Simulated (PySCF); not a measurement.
# Towards the basis-set limit for SiS

Aim: bond length, wavenumber and bond energy of SiS near the limit of CCSD(T), built from two basis sets and any small corrections listed.

The runs use PySCF 2.14.0; CCSD(T) on RHF, no relativity in the base curves; scalar relativity is added as a correction.

## Step 1: The job

```
molecule             : SiS
state                : singlet, unpaired electrons none
smaller basis        : Si cc-pV(T+d)Z, S cc-pV(T+d)Z
larger basis         : Si cc-pV(Q+d)Z, S cc-pV(Q+d)Z
frozen core orbitals : 10
extrapolation        : correlation as n⁻³ (n = 3, 4), Hartree–Fock as (n+1)·exp(−9√n)
corrections          : core–valence correlation, scalar relativity
distances (Å)        : 1.7069, 1.7844, 1.8620, 1.9396, 2.0172, 2.1142, 2.2112
masses (u)           : 27.9769, 31.9721
dissociation limit   : Si + S
```

Run with:

```bash
OMP_NUM_THREADS=4 python comp.py task.json out
```

## Step 2: Coupled cluster at each distance

Before running it: what results should come out? Wanted: for each run, Re; ωe; ωexe; αe; De.

The runs gave:

| level | Re (Å) | ωe (cm⁻¹) | ωexe (cm⁻¹) | αe (cm⁻¹) | De (eV) |
| --- | --- | --- | --- | --- | --- |
| CCSD(T)/cc-pVTZ(-PP) | 1.9461 | 742.2 | 2.50 | 0.00142 | 6.017 |
| CCSD(T)/cc-pVQZ(-PP) | 1.9387 | 749.5 | 2.52 | 0.00143 | 6.227 |
| HF/CBS | 1.9086 | 817.3 | 2.16 | 0.00125 | 3.923 |
| MP2/CBS | 1.9344 | 758.1 | 2.33 | 0.00139 | 6.613 |
| CCSD/CBS | 1.9229 | 782.8 | 2.28 | 0.00133 | 6.061 |
| CCSD(T)/CBS | 1.9345 | 755.2 | 2.52 | 0.00143 | 6.375 |
| CCSD(T)/CBS+CV | 1.9296 | 758.0 | 2.53 | 0.00144 | 6.405 |
| CCSD(T)/CBS+CV+SR | 1.9291 | 756.7 | 2.53 | 0.00144 | 6.394 |

Differences from the measured constants:

| level | Re (mÅ) | ωe (%) |
| --- | --- | --- |
| CCSD(T)/cc-pVTZ(-PP) | +17 | -1.0 |
| CCSD(T)/cc-pVQZ(-PP) | +9 | 0.0 |
| HF/CBS | -21 | +9.0 |
| MP2/CBS | +5 | +1.1 |
| CCSD/CBS | -6 | +4.4 |
| CCSD(T)/CBS | +5 | +0.7 |
| CCSD(T)/CBS+CV | 0 | +1.1 |
| CCSD(T)/CBS+CV+SR | 0 | +0.9 |

**Reading.** The last step gives Re = 1.9291 Å, ωe = 756.7 cm⁻¹ and De = 6.394 eV; the smaller basis alone is off from it by +16.9 mÅ and -0.38 eV. Near the minimum the mean field binds by 3.91 eV and correlation adds 2.47 eV of binding. Measured (Huber and Herzberg, Constants of Diatomic Molecules, 1979): Re = 1.929321 Å, ωe = 749.64 cm⁻¹, so the last step misses by -0.2 mÅ and +7.1 cm⁻¹. T1 is 0.022, large enough to doubt a single reference. Spin–orbit coupling and excitations beyond (T) are left out.

**Sources of the measured values.**

Huber and Herzberg, Constants of Diatomic Molecules, 1979 reports, for the gas: bond length Re 1.92932 Å; harmonic wavenumber ωe 749.64 cm⁻¹.
